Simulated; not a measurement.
# Si(OH)2H2 (SiH4O2): single points with varied inputs, part 2 of 2

Gaussian basis; the settings change from run to run.

**9. B3LYP5/def2-mTZVPP**

Input file in.yaml:

```yaml
crystal:
  periodic: [false, false, false]
  atoms:
    - {symbol: Si, position_ang: [-0.240417, 0.188523, -0.305795]}
    - {symbol: O, position_ang: [-0.538685, 0.472336, 1.303008]}
    - {symbol: H, position_ang: [-0.759778, -0.298083, 1.846445]}
    - {symbol: O, position_ang: [1.368087, 0.060735, -0.685087]}
    - {symbol: H, position_ang: [1.826032, -0.748392, -0.412351]}
    - {symbol: H, position_ang: [-0.696312, 1.391841, -1.045339]}
    - {symbol: H, position_ang: [-0.958926, -1.066959, -0.700882]}
basis:
  gaussian: {orbitals: def2-mTZVPP}
hamiltonian: {xc: {name: B3LYP5}}
scf: {omitted_lower_state_checks: [starts]}
output: {forces: true}
```

Run with:

```bash
$ dft run in.yaml --threads 2 --pin off --events-out ev --progress --plain --max-ram 4352MiB
```

The log of the run, shortened:

```text
Functional definition: B3LYP5
  name "B3LYP5"
  cite "Stephens, Devlin, Chabalowski & Frisch, J. Phys. Chem. 98, 11623 (1994) doi:10.1021/j100096a001"
  cite "Becke, Phys. Rev. A 38, 3098 (1988) doi:10.1103/PhysRevA.38.3098"
  cite "Lee, Yang & Parr, Phys. Rev. B 37, 785 (1988) doi:10.1103/PhysRevB.37.785"
  cite "Vosko, Wilk & Nusair, Can. J. Phys. 58, 1200 (1980) doi:10.1139/p80-159"
[...]
783 factors; their error is unknown
[...]
mean field -12038.30580284 eV, -442.3995783976 hartree, gradient 4.8e-5 eV, S^2 0.000000; 0 other end points of the search recorded, 0 dependent functions left out
[...]
reference -12038.30600969 eV, -442.3995859991 hartree; 17, 17 occupied and 78, 78 virtual orbitals, 783 factors
Total energy: -12038.30600969 eV, -442.3995859991 hartree
Atom 0 at    -0.240417     0.188523    -0.305795 Å, force    -0.173254     0.126711    -0.207948 eV/Å
Atom 1 at    -0.538685     0.472336     1.303008 Å, force    -0.036056    -0.378996     0.043022 eV/Å
Atom 2 at    -0.759778    -0.298083     1.846445 Å, force     0.076379     0.306619    -0.126807 eV/Å
Atom 3 at     1.368087     0.060735    -0.685087 Å, force     0.014006    -0.353198     0.197838 eV/Å
Atom 4 at     1.826032    -0.748392    -0.412351 Å, force    -0.094015     0.302695    -0.121621 eV/Å
Atom 5 at    -0.696312     1.391841    -1.045339 Å, force     0.073032    -0.239184     0.139823 eV/Å
Atom 6 at    -0.958926    -1.066959    -0.700882 Å, force     0.139910     0.235353     0.075692 eV/Å
Dipole moment:    -0.041624    -0.512559     0.150523 e Å
Checks for a lower state left out: starts
```

Wall time 1.7 s (2 threads of Intel Xeon at 2.70GHz, shared host).

Largest force 0.405 eV/Å, dipole 2.57 D.

**10. B3LYP5/def2-SVPD**

This run has unrestricted orbitals, coordinates scaled by 0.96, relativity set to none.

Input file in.yaml:

```yaml
crystal:
  periodic: [false, false, false]
  atoms:
    - {symbol: Si, position_ang: [-0.230801, 0.180982, -0.293563]}
    - {symbol: O, position_ang: [-0.517138, 0.453442, 1.250887]}
    - {symbol: H, position_ang: [-0.729387, -0.286160, 1.772587]}
    - {symbol: O, position_ang: [1.313364, 0.058305, -0.657683]}
    - {symbol: H, position_ang: [1.752991, -0.718456, -0.395857]}
    - {symbol: H, position_ang: [-0.668460, 1.336167, -1.003525]}
    - {symbol: H, position_ang: [-0.920569, -1.024281, -0.672846]}
basis:
  gaussian: {orbitals: def2-SVPD}
magnetization: {spin_polarized: true, initial_magnetization: 0}
hamiltonian: {xc: {name: B3LYP5}, pseudopotentials: {relativity: none}}
output: {forces: true}
```

Launched as before.

The log of the run, shortened:

```text
Functional definition: B3LYP5
  name "B3LYP5"
  cite "Stephens, Devlin, Chabalowski & Frisch, J. Phys. Chem. 98, 11623 (1994) doi:10.1021/j100096a001"
  cite "Becke, Phys. Rev. A 38, 3098 (1988) doi:10.1103/PhysRevA.38.3098"
  cite "Lee, Yang & Parr, Phys. Rev. B 37, 785 (1988) doi:10.1103/PhysRevB.37.785"
  cite "Vosko, Wilk & Nusair, Can. J. Phys. 58, 1200 (1980) doi:10.1139/p80-159"
[...]
863 factors; their error is unknown
[...]
mean field -12030.63317885 eV, -442.1176146666 hartree, gradient 5.2e-5 eV, S^2 0.000000; 0 other end points of the search recorded, 0 dependent functions left out
[...]
reference -12030.63342396 eV, -442.1176236743 hartree; 17, 17 occupied and 85, 85 virtual orbitals, 863 factors
Total energy: -12030.63342396 eV, -442.1176236743 hartree
Atom 0 at    -0.230801     0.180982    -0.293563 Å, force    -1.553398     0.249234    -1.565429 eV/Å
Atom 1 at    -0.517138     0.453442     1.250887 Å, force    -0.150869     1.624803     1.786461 eV/Å
Atom 2 at    -0.729387    -0.286160     1.772587 Å, force    -0.474033    -1.342270     1.353245 eV/Å
Atom 3 at     1.313364     0.058305    -0.657683 Å, force     1.959330     0.987018    -1.052353 eV/Å
Atom 4 at     1.752991    -0.718456    -0.395857 Å, force     1.197016    -1.497089     0.403816 eV/Å
Atom 5 at    -0.668460     1.336167    -1.003525 Å, force    -0.439043     0.922730    -0.636865 eV/Å
Atom 6 at    -0.920569    -1.024281    -0.672846 Å, force    -0.539003    -0.944426    -0.288874 eV/Å
Dipole moment:    -0.016374    -0.516104     0.175872 e Å
```

It took 2.8 s on 2 threads of Intel Xeon at 2.70GHz, shared host.

Largest force 2.433 eV/Å, dipole 2.62 D, ⟨S²⟩ 0.000.

**11. wB97/6-31G**

Set apart from the defaults: charge +1, multiplicity 2, the search for lower states set to off.

Input file in.yaml:

```yaml
crystal:
  periodic: [false, false, false]
  atoms:
    - {symbol: Si, position_ang: [-0.240417, 0.188523, -0.305795]}
    - {symbol: O, position_ang: [-0.538685, 0.472336, 1.303008]}
    - {symbol: H, position_ang: [-0.759778, -0.298083, 1.846445]}
    - {symbol: O, position_ang: [1.368087, 0.060735, -0.685087]}
    - {symbol: H, position_ang: [1.826032, -0.748392, -0.412351]}
    - {symbol: H, position_ang: [-0.696312, 1.391841, -1.045339]}
    - {symbol: H, position_ang: [-0.958926, -1.066959, -0.700882]}
basis:
  gaussian: {orbitals: 6-31G}
total_charge: 1
magnetization: {spin_polarized: true, initial_magnetization: 1}
hamiltonian: {xc: {name: wB97}}
scf: {lower_state_search: off}
output: {forces: true}
```

The command is unchanged.

The log of the run, shortened:

```text
Functional definition: wB97
  name "wB97"
  cite "Chai & Head-Gordon, J. Chem. Phys. 128, 084106 (2008) doi:10.1063/1.2834918"
  cite "Becke, J. Chem. Phys. 107, 8554 (1997) doi:10.1063/1.475007"
[...]
  # The coefficients of nought are those of the uniform gas.
[...]
      + integral(e_c_pw_opposite_spin*poly(b97_u_opposite, 1, cos1, cos2, cos3, cos4))
[...]
418 factors; integrals over basis functions are off by at most 2.5e-4 eV
222 factors; integrals over basis functions are off by at most 1.5e-5 eV
[...]
mean field -12022.35724323 eV, -441.8134796423 hartree, gradient 7.7e-6 eV, S^2 0.762820; 0 other end points of the search recorded, 0 dependent functions left out
[...]
reference -12022.35723561 eV, -441.8134793623 hartree; 17, 16 occupied and 22, 23 virtual orbitals, 418 factors
Total energy: -12022.35723561 eV, -441.8134793623 hartree
Atom 0 at    -0.240417     0.188523    -0.305795 Å, force    -2.219455     3.230950    -1.658606 eV/Å
Atom 1 at    -0.538685     0.472336     1.303008 Å, force    -0.039797    -1.245201     0.851049 eV/Å
Atom 2 at    -0.759778    -0.298083     1.846445 Å, force    -0.375479     0.292428     1.518977 eV/Å
Atom 3 at     1.368087     0.060735    -0.685087 Å, force     1.146159    -1.349136    -0.643498 eV/Å
Atom 4 at     1.826032    -0.748392    -0.412351 Å, force     1.599636    -0.126642     0.239668 eV/Å
Atom 5 at    -0.696312     1.391841    -1.045339 Å, force    -0.131499    -0.083515    -0.101336 eV/Å
Atom 6 at    -0.958926    -1.066959    -0.700882 Å, force     0.020435    -0.718885    -0.206254 eV/Å
Dipole moment:    -0.181242    -0.896023    -0.022023 e Å
Checks for a lower state left out: stability, starts, cluster_reference, orbital_swaps, neighbouring_geometries, increment
```

Run time: 4.9 s. Hardware: 2 threads of Intel Xeon at 2.70GHz, shared host.

Largest force 4.256 eV/Å, ⟨S²⟩ 0.763.

**12. CAM-B3LYP/6-31G***

Options: multiplicity 3.

in.yaml, as its differences from that of step 11:

```diff
@@ -11,7 +11,6 @@
 basis:
-  gaussian: {orbitals: 6-31G}
-total_charge: 1
-magnetization: {spin_polarized: true, initial_magnetization: 1}
-hamiltonian: {xc: {name: wB97}}
-scf: {lower_state_search: off}
+  gaussian: {orbitals: "6-31G*"}
+magnetization: {spin_polarized: true, initial_magnetization: 2}
+hamiltonian: {xc: {name: CAM-B3LYP}}
+scf: {omitted_lower_state_checks: [starts]}
 output: {forces: true}
```

Launched as before.

The log of the run, shortened:

```text
Functional definition: CAM-B3LYP
  name "CAM-B3LYP"
  cite "Yanai, Tew & Handy, Chem. Phys. Lett. 393, 51 (2004) doi:10.1016/j.cplett.2004.06.011"
  cite "Iikura, Tsuneda, Yanai & Hirao, J. Chem. Phys. 115, 3540 (2001) doi:10.1063/1.1383587"
  cite "Becke, Phys. Rev. A 38, 3098 (1988) doi:10.1103/PhysRevA.38.3098"
  cite "Lee, Yang & Parr, Phys. Rev. B 37, 785 (1988) doi:10.1103/PhysRevB.37.785"
  cite "Vosko, Wilk & Nusair, Can. J. Phys. 58, 1200 (1980) doi:10.1139/p80-159"
[...]
  # Exact exchange under (alpha + beta erf(omega r))/r, Becke's under what is left of 1/r.
[...]
543 factors; integrals over basis functions are off by at most 1.0e-3 eV
187 factors; integrals over basis functions are off by at most 6.8e-6 eV
[...]
mean field -12028.97392881 eV, -442.0566383523 hartree, gradient 2.3e-6 eV, S^2 2.008288; 0 other end points of the search recorded, 0 dependent functions left out
[...]
reference -12028.97403563 eV, -442.0566422780 hartree; 18, 16 occupied and 39, 41 virtual orbitals, 543 factors
Total energy: -12028.97403563 eV, -442.0566422780 hartree
Atom 0 at    -0.240417     0.188523    -0.305795 Å, force    -3.017661     0.044049     1.210778 eV/Å
Atom 1 at    -0.538685     0.472336     1.303008 Å, force    -0.267068     0.443784     0.275390 eV/Å
Atom 2 at    -0.759778    -0.298083     1.846445 Å, force     0.093188    -0.182930     0.085369 eV/Å
Atom 3 at     1.368087     0.060735    -0.685087 Å, force     1.228150     3.684734    -3.017368 eV/Å
Atom 4 at     1.826032    -0.748392    -0.412351 Å, force     1.961095    -3.904377     1.829230 eV/Å
Atom 5 at    -0.696312     1.391841    -1.045339 Å, force    -0.029107    -0.276174     0.112978 eV/Å
Atom 6 at    -0.958926    -1.066959    -0.700882 Å, force     0.031402     0.190916    -0.496377 eV/Å
Dipole moment:    -0.214322    -0.233785    -0.048463 e Å
Checks for a lower state left out: starts
```

Run time: 6.5 s. Hardware: 2 threads of Intel Xeon at 2.70GHz, shared host.

Largest force 4.918 eV/Å, dipole 1.54 D, ⟨S²⟩ 2.008.

**13. PBE0/6-31++G****

Set apart from the defaults: charge -1, multiplicity 2.

in.yaml, as its differences from that of step 12:

```diff
@@ -11,6 +11,6 @@
 basis:
-  gaussian: {orbitals: "6-31G*"}
-magnetization: {spin_polarized: true, initial_magnetization: 2}
-hamiltonian: {xc: {name: CAM-B3LYP}}
-scf: {omitted_lower_state_checks: [starts]}
+  gaussian: {orbitals: "6-31++G**"}
+total_charge: -1
+magnetization: {spin_polarized: true, initial_magnetization: 1}
+hamiltonian: {xc: {name: PBE0}}
 output: {forces: true}
```

Launched as before.

The log of the run, shortened:

```text
Functional definition: PBE0
  name "PBE0"
  cite "Adamo & Barone, J. Chem. Phys. 110, 6158 (1999) doi:10.1063/1.478522"
  cite "Perdew, Burke & Ernzerhof, Phys. Rev. Lett. 77, 3865 (1996) doi:10.1103/PhysRevLett.77.3865"
  parent pbe
[...]
748 factors; integrals over basis functions are off by at most 8.7e-4 eV
[...]
a density is far from that of the atoms, so the factors are made again for it
794 factors; integrals over basis functions are off by at most 8.0e-4 eV
mean field -12030.60581224 eV, -442.1166089621 hartree, gradient 2.4e-5 eV, S^2 0.750163; 0 other end points of the search recorded, 0 dependent functions left out
[...]
reference -12030.60584521 eV, -442.1166101740 hartree; 18, 17 occupied and 67, 68 virtual orbitals, 794 factors
Total energy: -12030.60584521 eV, -442.1166101740 hartree
Atom 0 at    -0.240417     0.188523    -0.305795 Å, force     0.161703    -0.303319     0.363838 eV/Å
Atom 1 at    -0.538685     0.472336     1.303008 Å, force    -0.210050     0.305405    -0.234168 eV/Å
Atom 2 at    -0.759778    -0.298083     1.846445 Å, force     0.113818    -0.222593     0.119361 eV/Å
Atom 3 at     1.368087     0.060735    -0.685087 Å, force     0.015897     0.155190    -0.246073 eV/Å
Atom 4 at     1.826032    -0.748392    -0.412351 Å, force    -0.031459    -0.115207     0.116786 eV/Å
Atom 5 at    -0.696312     1.391841    -1.045339 Å, force    -0.032236    -0.040058    -0.016134 eV/Å
Atom 6 at    -0.958926    -1.066959    -0.700882 Å, force    -0.017672     0.220583    -0.103610 eV/Å
Dipole moment:    -0.535136     0.763465    -0.886796 e Å
```

It took 11 s on 2 threads of Intel Xeon at 2.70GHz, shared host.

Largest force 0.501 eV/Å, ⟨S²⟩ 0.750.

**14. The runs in one table**

```csv
level,charge,multiplicity,geometry,functions,energy (eV),time
B97/def2-mTZVP,0,1,relaxed,82,-12038.266,3.7 s
B3LYP5/def2-SVPD,0,1,relaxed,102,-12030.992,1.6 s
LC-wPBE/6-31++G**,1,2,relaxed,85,-12022.220,6.5 s
wB97/aug-cc-pVDZ,0,1,relaxed,109,-12038.521,3.2 s
BHLYP/def2-SVP,0,1,shaken,66,-12026.741,1.3 s
B3LYP/6-31G*,0,1,relaxed,57,-12038.685,2.4 s
wB97X/6-31G,1,2,relaxed,39,-12022.295,21 s
B3LYP5/def2-mTZVPP,0,1,relaxed,95,-12038.306,1.7 s
B3LYP5/def2-SVPD,0,1,scaled,102,-12030.633,2.8 s
wB97/6-31G,1,2,relaxed,39,-12022.357,4.9 s
CAM-B3LYP/6-31G*,0,3,relaxed,57,-12028.974,6.5 s
PBE0/6-31++G**,-1,2,relaxed,85,-12030.606,11 s
```

**15. Results**

This closing draws on all 2 parts.

| quantity | value |
| --- | --- |
| runs | 12 |
| quickest | BHLYP/def2-SVP, 1.3 s |
| slowest | wB97X/6-31G, 21 s |
| spread of total energies, same state and geometry | 7.7 eV |
| dipole, same state and geometry | 2.57 to 2.58 D |

**Reading.** Run time spans a factor of 16, from BHLYP/def2-SVP to wB97X/6-31G. The jobs differ in tasks and options as well as level. Total energies at one charge and spin differ by 8 eV between levels, so only differences within one level mean anything. At the PBE-D4/def2-TZVP geometry and in the same state, runs without warnings or point charges leave forces up to 1.21 eV/Å (wB97/aug-cc-pVDZ), against 12.8 eV/Å where the atoms were moved. At that geometry and state the dipole changes by 0 % between the lowest and highest value.
